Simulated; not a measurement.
# Property card for Sr

Sr:
```yaml
crystal:
  lattice:
    - [0.00000, 3.04964, 3.04964]
    - [3.04964, 0.00000, 3.04964]
    - [3.04964, 3.04964, 0.00000]
  atoms:
    - { symbol: Sr, position: [0.00000, 0.00000, 0.00000] }
```

Space group Fm-3m (No. 225), fcc (Cu type); conventional cell a = b = c = 6.0993 Å, α = β = γ = 90.00°.

Method: plane-wave PAW r²SCAN. Structure relaxed to zero pressure with the same functional. Other levels are named where they apply.

### Cell and energy

- Volume per atom = 56.73 Å³
- Density = 2.56 g/cm³

### Electronic structure

- Electronic character = metallic (no gap)
- Density of states at the Fermi level = 1.5 states/eV per atom (mean over ±0.08 eV)
- Gap with spin–orbit coupling = none (metallic)

### Mechanics

Elastic constants (relaxed ions, GPa): C11 = 15.1, C12 = 10.6, C44 = 11.2
Mechanical stability: stable (all eigenvalues of C positive)
Hill bulk and shear moduli: 12.1 and 6.0 GPa
Young's modulus: 15.4 GPa
Poisson's ratio: 0.29
Debye temperature from the elastic constants: 132 K

Measured values beside these (the calculation is for a static lattice, so differences also hold thermal and zero-point effects unless the basis says static lattice):

| quantity | measured | r²SCAN | basis and source |
|---|---|---|---|
| a (Å) | 6.045 | 6.099 | static lattice; 0 K; as given in Gábor I. Csonka, John P. Perdew, Adrienn Ruzsinszky et al., Physical Review B (2009), arXiv:0903.4037 |
| C11 (GPa) | 15.0 | 15.1 | temperature not stated; as given in Michael J. Mehl, Dimitrios A. Papaconstantopoulos, Physical review. B, Condensed matter (1996), arXiv:mtrl-th/9602003 |

The cell was relaxed with r²SCAN under the symmetry of its start. As this level gives no gap, shear constants depend on the k-mesh and smearing (Fermi–Dirac, 0.1 eV here). Spin–orbit coupling is left out wherever it is not named.

Potentials: the earlier of the program's two PAW sets. The files were generated under PBE; for other functionals the program regenerates the frozen cores, and for LDA and PBEsol the local potential too.
